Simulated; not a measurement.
# CHAl (triplet): inputs that go wrong at distance Al1–C2 = 2.104 Å

3 inputs are run for CHAl (triplet) as typed; the log has to tell whether the result can be used and what must change.

The runs use an electronic-structure code, Gaussian basis; the settings change from run to run.

18 further runs of the same task are left out: 14 that didn't finish, 4 set aside as unsound or not needed.

**1. The system**

The geometry derives from a PBE0/def2-TZVP stationary point (not a proven minimum). One bond is set to the value named and the two fragments are kept rigid.

3 atoms, charge 0, spin multiplicity 3.

Atoms are counted from 1 here; the program's logs count them from 0.

Bond lengths: Al1–C2 2.104 Å, Al1–H3 1.601 Å. Angles: C2–Al1–H3 180.0°.

**2. Input 1**

Input file in.yaml:

```yaml
crystal:
  periodic: [false, false, false]
  atoms:
    - {symbol: Al, position_ang: [0.000000, 0.000000, 0.167700]}
    - {symbol: C, position_ang: [0.000000, 0.000000, -1.936300]}
    - {symbol: H, position_ang: [0.000000, 0.000000, 1.768600]}
basis:
  gaussian: {orbitals: 6-31G}
magnetization: {spin_polarized: false, initial_magnetization: 2}
correlation: {method: sc_nevpt2, electrons: valence, active_space: {window: {electrons: 2, orbitals: 7}}}
scf: {lower_state_search: off}
output: {forces: true}
```

Command:

```
$ dft run in.yaml --threads 1 --pin off --events-out ev --progress --plain --max-ram 2393MiB
```

Output:

```text
Functional definition: HF
  name "HF"
  cite "Fock, Z. Phys. 61, 126 (1930) doi:10.1007/BF01340294"
  parent pbe
  exchange = exact_x
  correlation = 0
these checks for a lower state are left out or cut short: stability, starts, cluster_reference, orbital_swaps, neighbouring_geometries, increment
297 factors; integrals over basis functions are off by at most 1.4e-4 eV
mean field evaluation 1: about -7621.7928 eV, gradient 9.5e0 eV
mean field evaluation 2: about -7621.7942 eV, gradient 9.5e0 eV
mean field evaluation 4: about -7622.2737 eV, gradient 4.3e0 eV
mean field evaluation 8: about -7622.3851 eV, gradient 1.4e-1 eV
mean field -7622.38584166 eV, -280.1175130425 hartree, gradient 1.7e-6 eV, S^2 2.000000; 0 other end points of the search recorded, 0 dependent functions left out
reference -7622.38584166 eV, -280.1175130425 hartree; 11, 9 occupied and 13, 15 virtual orbitals, 297 factors
state -7622.61498444 eV, -280.1259338840 hartree
state -7622.61498444 eV, -280.1259338840 hartree; corrected -7624.85519270 eV, -280.2082600193 hartree
WARN: 3 active orbitals are nearly empty or full. The corrections depend on them more than the energy does, and are more stable in an active space without them
the calculation of the forces begins
Error: an active orbital is full or empty, and SC-NEVPT2 has no forces then: leave it out of the active space
```

Wall time 0.27 s (1 thread of Arm Neoverse V2, shared host).

**Diagnosis.** The run stopped with an error. It says: «an active orbital is full or empty, and SC-NEVPT2 has no forces then: leave it out of the active space». Cure: drop the forces, or choose an active space whose orbitals are all partly filled.

**3. Input 2**

Input file in.yaml:

```yaml
crystal:
  periodic: [false, false, false]
  atoms:
    - {symbol: Al, position_ang: [0.000000, 0.000000, 0.167700]}
    - {symbol: C, position_ang: [0.000000, 0.000000, -1.936300]}
    - {symbol: H, position_ang: [0.000000, 0.000000, 1.768600]}
basis:
  gaussian: {orbitals: 6-31G}
magnetization: {spin_polarized: false, initial_magnetization: 2}
correlation: {method: mp4, electrons: outside_noble_gas}
scf: {lower_state_search: light}
```

Launched as before.

Output:

```text
Error: YAML parse error: error: line 10 column 23: unknown variant `mp4`, expected one of mp2, rpa, ccsd, ccsd_t, bccd, bccd_t, ccsdt, ccsdt_q, ccsdt_q_b, ccsdtq, fci, sc_nevpt2, fic_nevpt4_sd, fic_mrcisd_q, fic_mrcisd_q_relaxed
  --> <input>:10:23
   |
 8 |   gaussian: {orbitals: 6-31G}
 9 | magnetization: {spin_polarized: false, initial_magnetization: 2}
10 | correlation: {method: mp4, electrons: outside_noble_gas}
   |                       ^ unknown variant `mp4`, expected one of mp2, rpa, ccsd, ccsd_t, bccd, bccd_t, ccsdt, ccsdt_q, ccsdt_q_b, ccsdtq, fci, sc_nevpt2, fic_nevpt4_sd, fic_mrcisd_q, fic_mrcisd_q_relaxed
11 | scf: {lower_state_search: light}
   |
```

It took 0.03 s on 1 thread of Arm Neoverse V2, shared host.

What is wrong: The run was refused. The method's name isn't one that the program knows. Cure: name one from the list in the message.

**4. Input 3**

Input file in.yaml:

```yaml
crystal:
  periodic: [false, false, false]
  atoms:
    - {symbol: Al, position_ang: [0.000000, 0.000000, 0.167700]}
    - {symbol: C, position_ang: [0.000000, 0.000000, -1.936300]}
    - {symbol: H, position_ang: [0.000000, 0.000000, 1.768600]}
basis:
  gaussian: {orbitals: 6-31G}
correlation: {active_space: {window: {electrons: 4, orbitals: 4}}}
magnetization: {spin_polarized: true, initial_magnetization: 2}
```

Same command.

Output:

```text
Error: invalid value for `correlation.active_space`: it starts from restricted Hartree–Fock orbitals; set hamiltonian.xc: hf without magnetization.spin_polarized
```

Wall time 0.03 s (1 thread of Arm Neoverse V2, shared host).

What is wrong: The run was refused. An active space is asked on unrestricted orbitals. To mend it, drop spin_polarized: true.

**5. Summary**

```csv
input,level,ended,cause,time
1,"NEVPT2(2,7)/6-31G",stopped by an error,"an active orbital is full or empty, and SC-NEVPT2 has no forces then: leave it out of the active space",0.27 s
2,'mp4'/6-31G,refused,the method's name isn't one that the program knows,0.03 s
3,"CASSCF(4,4)/6-31G",refused,an active space is asked on unrestricted orbitals,0.03 s
```

1 stopped by an error, 2 refused.
